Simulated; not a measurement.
For zinc-blende HgS (metastable phase), PBEsol+SOC (PAW) gives:

- lattice constant a: 5.853 Å
- bulk modulus: 62.2 GPa
- band gap at the measured cell: 0.04 eV

Question: What does B3LYP (VWN-RPA form) (plane waves, PAW) give for the same quantities?

Answer: 
- lattice constant a: 6.039 Å (rises by 3.2 %)
- bulk modulus: 50.7 GPa (falls by 18 %)
- band gap at the measured cell: 0.60 eV (increases by 0.56 eV)

For comparison: lattice constant a 5.841 Å (measured, 295 K, not corrected to a static lattice; as tabulated in Cardona et al. (2009), arXiv:0908.2634).

Changes are worked out from the printed values.

Unless a cell is named, each level is at its own relaxed cell (PBEsol+SOC 25.07, B3LYP (VWN-RPA form) 27.53 Å³/atom).

Levels without +SOC leave out spin–orbit coupling, which shifts energies and cells of such heavy elements.

Spin–orbit coupling is included only where a level's name says +SOC; with heavier elements it mostly lowers gaps and can invert bands. Density-functional gaps are differences of (generalised) Kohn–Sham levels.

Caveats: by volume, the B3LYP (VWN-RPA form) cell is over a tenth larger than the measured one, though both are zinc blende: this level overestimates the cell. The program's density-functional and Hartree–Fock values are scalar-relativistic unless marked +SOC, with PAW data made under PBE.
